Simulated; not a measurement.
# Si₂+ (quartet): correlated methods under varied settings at distance Si1–Si2 = 7.771 Å

Aim: run Si₂+ (quartet) at one geometry under a spread of methods and options, and see what each costs and gives.

Program: an electronic-structure code, Gaussian basis. Level of theory: the settings change from run to run. These are calculated values, not measurements.

22 further runs of the same task are left out: 17 that didn't finish, 5 set aside as unsound or not needed.

## Step 1: The system

The geometry derives from a PBE0/def2-TZVP stationary point (not a proven minimum). One bond is set to the value named and the two fragments are kept rigid.

2 atoms, charge 1, spin multiplicity 4.

Atoms are counted from 1 here; the program's logs count them from 0.

No contacts short enough for the rule that draws bonds.

## Step 2: CCSD on UHF/6-31G*

in.yaml

```yaml
crystal:
  periodic: [false, false, false]
  atoms:
    - {symbol: Si, position_ang: [0.000000, 0.000000, 0.000000]}
    - {symbol: Si, position_ang: [0.000000, 0.000000, 7.771000]}
basis:
  gaussian: {orbitals: "6-31G*", point_charges: [{charge: -0.50, position_ang: [3.600, -0.815, 0.747]}]}
total_charge: 1
magnetization: {spin_polarized: true, initial_magnetization: 3}
correlation: {method: ccsd, electrons: outside_noble_gas}
```

On the command line:

```
> dft run in.yaml --threads 1 --pin off --events-out ev --progress --plain --max-ram 2393MiB
```

The program printed, shortened:

```text
Functional definition: HF
  name "HF"
  cite "Fock, Z. Phys. 61, 126 (1930) doi:10.1007/BF01340294"
  parent pbe
[...]
330 factors; integrals over basis functions are off by at most 4.8e-5 eV
[...]
mean field -15713.39812243 eV, -577.4567300756 hartree, gradient 2.2e-6 eV, S^2 3.764493; 27 other end points of the search recorded, 0 dependent functions left out
determinant -15713.39812243 eV, -577.4567300756 hartree, with singles and doubles -15716.32851655 eV, -577.5644200733 hartree
determinant -15713.39625634 eV, -577.4566614980 hartree, with singles and doubles -15716.32639957 eV, -577.5643422754 hartree
determinant -15713.39230518 eV, -577.4565162953 hartree, with singles and doubles -15716.32302866 eV, -577.5642183969 hartree
determinant -15713.38976701 eV, -577.4564230196 hartree, with singles and doubles -15716.32023958 eV, -577.5641159002 hartree
determinant -15713.36230115 eV, -577.4554136678 hartree, with singles and doubles -15716.29393380 eV, -577.5631491805 hartree
determinant -15713.35930293 eV, -577.4553034853 hartree, with singles and doubles -15716.29125141 eV, -577.5630506047 hartree
determinant -15713.23770733 eV, -577.4508349293 hartree, with singles and doubles -15716.17821545 eV, -577.5588966095 hartree
determinant -15713.23054397 eV, -577.4505716806 hartree, with singles and doubles -15716.17139558 eV, -577.5586459839 hartree
[...]
determinant -15710.82561192 eV, -577.3621920580 hartree, with singles and doubles -15712.69084304 eV, -577.4307380374 hartree
determinant -15713.39812243 eV, -577.4567300756 hartree, with singles and doubles -15716.32861569 eV, -577.5644237165 hartree
determinant -15713.39625634 eV, -577.4566614980 hartree, with singles and doubles -15716.32698467 eV, -577.5643637777 hartree
determinant -15713.39230518 eV, -577.4565162953 hartree, with singles and doubles -15716.32306033 eV, -577.5642195606 hartree
determinant -15713.38976701 eV, -577.4564230196 hartree, with singles and doubles -15716.32082767 eV, -577.5641375121 hartree
determinant -15713.36230115 eV, -577.4554136678 hartree, with singles and doubles -15716.29462207 eV, -577.5631744741 hartree
determinant -15713.35930293 eV, -577.4553034853 hartree, with singles and doubles -15716.29193132 eV, -577.5630755909 hartree
determinant -15713.23770733 eV, -577.4508349293 hartree, with singles and doubles -15716.17816277 eV, -577.5588946737 hartree
determinant -15713.23054397 eV, -577.4505716806 hartree, with singles and doubles -15716.17140160 eV, -577.5586462054 hartree
determinant -15713.19818677 eV, -577.4493825754 hartree, with singles and doubles -15716.14084821 eV, -577.5575233888 hartree
10 core orbitals not correlated: weight in the atoms' cores, before any rotation towards them, 1.000 or more for the frozen orbitals, at most 0.000 for the correlated occupied ones
reference -15713.39812243 eV, -577.4567300756 hartree; 5, 2 occupied and 23, 26 virtual orbitals, 330 factors
second order -2.02820402 eV of doubles, -0.00000000 eV of singles
cycle   1  -2.93049258 eV  change    6.8e-7 eV  update   3.7e-6
Total energy: -15716.32861501 eV, -577.5644236916 hartree
```

It took 8 s on 1 thread of Arm Neoverse V2, shared host.

From the report: ⟨S²⟩ of the determinant 3.764 (pure quartet: 3.75); correlation -2.9305 eV; T1 0.011; largest double amplitude 0.11.

## Step 3: CCSD on ROHF/pcseg-2

in.yaml

```yaml
crystal:
  periodic: [false, false, false]
  atoms:
    - {symbol: Si, position_ang: [0.000000, 0.000000, 0.000000]}
    - {symbol: Si, position_ang: [0.000000, 0.000000, 7.771000]}
basis:
  gaussian: {orbitals: pcseg-2}
total_charge: 1
magnetization: {spin_polarized: false, initial_magnetization: 3}
correlation: {method: ccsd, electrons: outside_noble_gas}
scf: {lower_state_search: light}
output: {forces: true}
```

Launched as before.

The program printed, shortened:

```text
Functional definition: HF
  name "HF"
  cite "Fock, Z. Phys. 61, 126 (1930) doi:10.1007/BF01340294"
  parent pbe
[...]
428 factors; integrals over basis functions are off by at most 4.9e-4 eV
[...]
mean field -15712.10948084 eV, -577.4093733706 hartree, gradient 5.9e-11 eV, S^2 3.750000; 39 other end points of the search recorded, 0 dependent functions left out
[...]
determinant -15712.10948084 eV, -577.4093733706 hartree, with singles and doubles -15715.68317445 eV, -577.5407041884 hartree
determinant -15712.10885770 eV, -577.4093504705 hartree, with singles and doubles -15715.68317462 eV, -577.5407041947 hartree
determinant -15712.10631974 eV, -577.4092572024 hartree, with singles and doubles -15715.67939518 eV, -577.5405653027 hartree
determinant -15712.06265906 eV, -577.4076527020 hartree, with singles and doubles -15715.64179902 eV, -577.5391836693 hartree
[...]
determinant -15711.85991423 eV, -577.4002019667 hartree, with singles and doubles -15715.49878459 eV, -577.5339279860 hartree
determinant -15711.85730384 eV, -577.4001060367 hartree, with singles and doubles -15715.49665048 eV, -577.5338495589 hartree
10 core orbitals not correlated: weight in the atoms' cores, before any rotation towards them, 1.000 or more for the frozen orbitals, at most 0.000 for the correlated occupied ones
reference -15712.10948084 eV, -577.4093733706 hartree; 5, 2 occupied and 53, 56 virtual orbitals, 428 factors
second order -2.49686086 eV of doubles, -0.11692285 eV of singles
cycle   1  -3.47858922 eV  change   -1.7e-6 eV  update   5.9e-6
[...]
cycle  29  -3.47858891 eV  change  -1.2e-11 eV  update  5.0e-10
[...]
Total energy: -15715.58806975 eV, -577.5372091551 hartree
Atom 0 at     0.000000     0.000000     0.000000 Å, force     0.000000    -0.000000     0.011912 eV/Å
Atom 1 at     0.000000     0.000000     7.771000 Å, force    -0.000000     0.000000    -0.011912 eV/Å
Dipole moment:    -0.000000     0.000000     3.781561 e Å
```

Run time: 39 s. Hardware: 1 thread of Arm Neoverse V2, shared host; peak memory 0.28 GiB.

From the report: correlation -3.4786 eV; T1 0.029; largest double amplitude 0.11.

## Step 4: NEVPT2(7,6)/cc-pVDZ

in.yaml

```yaml
crystal:
  periodic: [false, false, false]
  atoms:
    - {symbol: Si, position_ang: [0.000000, 0.000000, 0.000000]}
    - {symbol: Si, position_ang: [0.000000, 0.000000, 7.771000]}
basis:
  gaussian: {orbitals: cc-pVDZ}
total_charge: 1
magnetization: {spin_polarized: false, initial_magnetization: 3}
correlation: {method: sc_nevpt2, electrons: all, active_space: {window: {electrons: 7, orbitals: 6}}}
```

Launched as before.

The program printed, shortened:

```text
Functional definition: HF
  name "HF"
  cite "Fock, Z. Phys. 61, 126 (1930) doi:10.1007/BF01340294"
  parent pbe
[...]
370 factors; integrals over basis functions are off by at most 9.6e-5 eV
[...]
mean field -15712.18749262 eV, -577.4122402508 hartree, gradient 8.0e-7 eV, S^2 3.750000; 32 other end points of the search recorded, 0 dependent functions left out
reference -15711.99385286 eV, -577.4051241207 hartree; 15, 12 occupied and 21, 24 virtual orbitals, 370 factors
state -15712.58609143 eV, -577.4268884868 hartree
state -15712.58609143 eV, -577.4268884868 hartree; corrected -15714.78712593 eV, -577.5077750127 hartree
Total energy: -15714.78712593 eV, -577.5077750127 hartree
```

It took 17 s on 1 thread of Arm Neoverse V2, shared host.

From the report: 90 determinants; active occupations 2.00, 1.96, 1.00, 1.00, 1.00, 0.04.

## Step 5: HF/cc-pVDZ

in.yaml

```yaml
crystal:
  periodic: [false, false, false]
  atoms:
    - {symbol: Si, position_ang: [0.000000, 0.000000, 0.000000]}
    - {symbol: Si, position_ang: [0.000000, 0.000000, 7.771000]}
basis:
  gaussian: {orbitals: cc-pVDZ}
total_charge: 1
magnetization: {spin_polarized: true, initial_magnetization: 3}
hamiltonian: {xc: hf, pseudopotentials: {relativity: none}}
accuracy: high
output: {orbitals: {seedname: orbitals}}
```

Same command.

The program printed, shortened:

```text
Functional definition: HF
  name "HF"
  cite "Fock, Z. Phys. 61, 126 (1930) doi:10.1007/BF01340294"
  parent pbe
[...]
598 factors; integrals over basis functions are off by at most 2.8e-9 eV
[...]
mean field -15712.40117414 eV, -577.4200929017 hartree, gradient 1.8e-8 eV, S^2 3.773480; 10 other end points of the search recorded, 0 dependent functions left out
reference -15712.40117414 eV, -577.4200929017 hartree; 15, 12 occupied and 21, 24 virtual orbitals, 598 factors
Total energy: -15712.40117414 eV, -577.4200929017 hartree
```

Wall time 2.1 s (1 thread of Arm Neoverse V2, shared host).

From the report: ⟨S²⟩ of the determinant 3.773 (pure quartet: 3.75).

## Step 6: MP2 on UHF/cc-pVDZ

in.yaml: that of step 5 with these lines changed.

```diff
@@ -9,4 +9,4 @@
 magnetization: {spin_polarized: true, initial_magnetization: 3}
-hamiltonian: {xc: hf, pseudopotentials: {relativity: none}}
-accuracy: high
-output: {orbitals: {seedname: orbitals}}
+hamiltonian: {pseudopotentials: {relativity: none}}
+correlation: {method: mp2, electrons: all}
+scf: {lower_state_search: light}
```

The command is unchanged.

The program printed, shortened:

```text
Functional definition: HF
  name "HF"
  cite "Fock, Z. Phys. 61, 126 (1930) doi:10.1007/BF01340294"
  parent pbe
[...]
370 factors; integrals over basis functions are off by at most 9.6e-5 eV
[...]
mean field -15712.40116783 eV, -577.4200926697 hartree, gradient 3.1e-7 eV, S^2 3.773480; 25 other end points of the search recorded, 0 dependent functions left out
reference -15712.40116783 eV, -577.4200926697 hartree; 15, 12 occupied and 21, 24 virtual orbitals, 370 factors
second order -2.46167319 eV of doubles, -0.00000000 eV of singles
Total energy: -15714.86284103 eV, -577.5105574911 hartree
```

It took 2 s on 1 thread of Arm Neoverse V2, shared host.

From the report: ⟨S²⟩ of the determinant 3.773 (pure quartet: 3.75).

## Step 7: NEVPT2(3,7)/def2-mTZVP

in.yaml

```yaml
crystal:
  periodic: [false, false, false]
  atoms:
    - {symbol: Si, position_ang: [0.000000, 0.000000, 0.000000]}
    - {symbol: Si, position_ang: [0.000000, 0.000000, 7.771000]}
basis:
  gaussian: {orbitals: def2-mTZVP}
total_charge: 1
magnetization: {spin_polarized: false, initial_magnetization: 3}
correlation: {method: sc_nevpt2, electrons: outside_noble_gas, active_space: {window: {electrons: 3, orbitals: 7}}}
output: {forces: true}
```

Launched as before.

The program printed, shortened:

```text
Functional definition: HF
  name "HF"
  cite "Fock, Z. Phys. 61, 126 (1930) doi:10.1007/BF01340294"
  parent pbe
[...]
362 factors; integrals over basis functions are off by at most 8.1e-5 eV
[...]
mean field -15712.18690491 eV, -577.4122186528 hartree, gradient 8.0e-11 eV, S^2 3.750000; 31 other end points of the search recorded, 0 dependent functions left out
reference -15711.97959567 eV, -577.4046001785 hartree; 15, 12 occupied and 29, 32 virtual orbitals, 362 factors
state -15712.28102676 eV, -577.4156775669 hartree
state -15712.28102676 eV, -577.4156775669 hartree; corrected -15714.34953114 eV, -577.4916937006 hartree
state -15712.18699046 eV, -577.4122217964 hartree
state -15712.18699046 eV, -577.4122217964 hartree; corrected -15714.34518112 eV, -577.4915338405 hartree
state -15712.28102676 eV, -577.4156775669 hartree; corrected -15714.34953114 eV, -577.4916937006 hartree
[...]
WARN: the results are in doubt because close orbitals or states may skew the forces
Total energy: -15714.34953114 eV, -577.4916937006 hartree
Atom 0 at     0.000000     0.000000     0.000000 Å, force     0.000000    -0.000000     0.008834 eV/Å
Atom 1 at     0.000000     0.000000     7.771000 Å, force    -0.000000     0.000000    -0.008834 eV/Å
Dipole moment:    -0.000000    -0.000000     3.847926 e Å
In doubt: close orbitals or states may skew the forces
```

Run time: 26 s. Hardware: 1 thread of Arm Neoverse V2, shared host.

From the report: 19 determinants; active occupations 1.00, 1.00, 1.00, 0.00, 0.00, 0.00, 0.00. Mind the lines of doubt at the end of the log.

## Step 8: CISDT/def2-SVP

in.yaml

```yaml
crystal:
  periodic: [false, false, false]
  atoms:
    - {symbol: Si, position_ang: [0.000000, 0.000000, 0.000000]}
    - {symbol: Si, position_ang: [0.000000, 0.000000, 7.771000]}
basis:
  gaussian: {orbitals: def2-SVP}
total_charge: 1
magnetization: {spin_polarized: false, initial_magnetization: 3}
correlation: {active_space: {ras: {orbitals: [2, 3, 21], electrons: 7, max_holes: 3, max_particles: 3}, fixed_orbitals: true}}
scf: {lower_state_search: light}
```

The command is unchanged.

The program printed, shortened:

```text
Functional definition: HF
  name "HF"
  cite "Fock, Z. Phys. 61, 126 (1930) doi:10.1007/BF01340294"
  parent pbe
[...]
332 factors; integrals over basis functions are off by at most 1.2e-5 eV
[...]
mean field -15706.92432453 eV, -577.2188223909 hartree, gradient 4.3e-10 eV, S^2 3.750000; 25 other end points of the search recorded, 0 dependent functions left out
reference -15706.92432453 eV, -577.2188223909 hartree; 15, 12 occupied and 21, 24 virtual orbitals, 332 factors
state -15710.18514917 eV, -577.3386554861 hartree
Total energy: -15710.18514917 eV, -577.3386554861 hartree
```

Wall time 9.5 s (1 thread of Arm Neoverse V2, shared host).

From the report: 96,465 determinants.

## Step 9: BCCD(T) on ROHF/6-31G

in.yaml

```yaml
crystal:
  periodic: [false, false, false]
  atoms:
    - {symbol: Si, position_ang: [0.000000, 0.000000, 0.000000]}
    - {symbol: Si, position_ang: [0.000000, 0.000000, 7.771000]}
basis:
  gaussian: {orbitals: 6-31G}
total_charge: 1
magnetization: {spin_polarized: false, initial_magnetization: 3}
correlation: {method: bccd_t, electrons: all}
output: {forces: true}
```

The command is unchanged.

The program printed, shortened:

```text
Functional definition: HF
  name "HF"
  cite "Fock, Z. Phys. 61, 126 (1930) doi:10.1007/BF01340294"
  parent pbe
[...]
280 factors; integrals over basis functions are off by at most 1.4e-4 eV
[...]
mean field -15711.20980020 eV, -577.3763107170 hartree, gradient 1.4e-6 eV, S^2 3.750000; 41 other end points of the search recorded, 0 dependent functions left out
[...]
determinant -15711.20980020 eV, -577.3763107170 hartree, with singles and doubles -15712.85865933 eV, -577.4369051722 hartree
determinant -15711.20919597 eV, -577.3762885117 hartree, with singles and doubles -15712.85806647 eV, -577.4368833852 hartree
determinant -15711.20679329 eV, -577.3762002150 hartree, with singles and doubles -15712.85522088 eV, -577.4367788116 hartree
determinant -15711.16387762 eV, -577.3746230931 hartree, with singles and doubles -15712.81206493 eV, -577.4351928598 hartree
[...]
determinant -15707.76811207 eV, -577.2498310111 hartree, with singles and doubles -15712.40311389 eV, -577.4201641861 hartree
determinant -15707.76808485 eV, -577.2498300105 hartree, with singles and doubles -15712.40354658 eV, -577.4201800872 hartree
[...]
reference -15711.02164623 eV, -577.3693961860 hartree; 15, 12 occupied and 11, 14 virtual orbitals, 280 factors
second order -1.23016560 eV of doubles, -0.00095908 eV of singles
cycle   1  -1.83144280 eV  change    6.1e-5 eV  update   6.0e-4
[...]
cycle  10  -1.83113553 eV  change    4.2e-8 eV  update   3.8e-7
perturbative correction -0.01935908 eV, -0.0007114331 hartree
WARN: these amplitudes may be one of several solutions (largest doubles amplitude 0.06, level shift 9.54 eV)
[...]
Total energy: -15712.87214084 eV, -577.4374006085 hartree
Atom 0 at     0.000000     0.000000     0.000000 Å, force    -0.000000     0.000000     0.024975 eV/Å
Atom 1 at     0.000000     0.000000     7.771000 Å, force    -0.000000    -0.000000    -0.024975 eV/Å
Dipole moment:     0.000000     0.000000    -0.000000 e Å
```

It took 18 s on 1 thread of Arm Neoverse V2, shared host.

From the report: correlation -1.8505 eV; largest double amplitude 0.06. The report flags that the cluster equations may have other roots.

## Step 10: CASSCF(3,10)/6-31G*

in.yaml

```yaml
crystal:
  periodic: [false, false, false]
  atoms:
    - {symbol: Si, position_ang: [0.000000, 0.000000, 0.000000]}
    - {symbol: Si, position_ang: [0.000000, 0.000000, 7.771000]}
basis:
  gaussian: {orbitals: "6-31G*"}
total_charge: 1
magnetization: {spin_polarized: false, initial_magnetization: 3}
correlation: {active_space: {window: {electrons: 3, orbitals: 10}}}
accuracy: high
output: {forces: true}
```

The command is unchanged.

The program printed, shortened:

```text
Functional definition: HF
  name "HF"
  cite "Fock, Z. Phys. 61, 126 (1930) doi:10.1007/BF01340294"
  parent pbe
[...]
524 factors; integrals over basis functions are off by at most 3.6e-9 eV
[...]
mean field -15711.25058218 eV, -577.3778094268 hartree, gradient 1.2e-10 eV, S^2 3.750000; 29 other end points of the search recorded, 0 dependent functions left out
reference -15711.25058218 eV, -577.3778094268 hartree; 15, 12 occupied and 23, 26 virtual orbitals, 524 factors
state -15711.37088964 eV, -577.3822306445 hartree
[...]
Total energy: -15711.37088964 eV, -577.3822306445 hartree
Atom 0 at     0.000000     0.000000     0.000000 Å, force     0.000000     0.000000     0.010537 eV/Å
Atom 1 at     0.000000     0.000000     7.771000 Å, force    -0.000000    -0.000000    -0.010537 eV/Å
Dipole moment:     0.000000     0.000000    -3.826980 e Å
```

Wall time 65 s (1 thread of Arm Neoverse V2, shared host).

From the report: 120 determinants; active occupations 1.00, 1.00, 1.00, 0.00, 0.00, 0.00, 0.00, 0.00, 0.00, 0.00.

## Step 11: All runs side by side

 † marks a result that the program doubts.

```csv
level,correlated,functions,energy (eV),time
CCSD on UHF/6-31G* (beside a point charge),outside noble gas,38,-15716.3286,8 s
CCSD on ROHF/pcseg-2,outside noble gas,68,-15715.5881,39 s
"NEVPT2(7,6)/cc-pVDZ",all,36,-15714.7871,17 s
HF/cc-pVDZ,,36,-15712.4012,2.1 s
MP2 on UHF/cc-pVDZ,all,36,-15714.8628,2 s
"NEVPT2(3,7)/def2-mTZVP †",outside noble gas,44,-15714.3495,26 s
CISDT/def2-SVP,outside noble gas,36,-15710.1851,9.5 s
BCCD(T) on ROHF/6-31G †,all,26,-15712.8721,18 s
"CASSCF(3,10)/6-31G*",,38,-15711.3709,65 s
```

## Step 12: Summary of results

```
quantity                      value
    runs                          9
quickest    MP2 on UHF/cc-pVDZ, 2 s
 slowest  CASSCF(3,10)/6-31G*, 65 s
```

Total energies in different bases, with other cores or another treatment of relativity can't be set against each other. CASSCF(3,10)/6-31G* took 31 times as long as MP2 on UHF/cc-pVDZ; the jobs differ in more than the method.
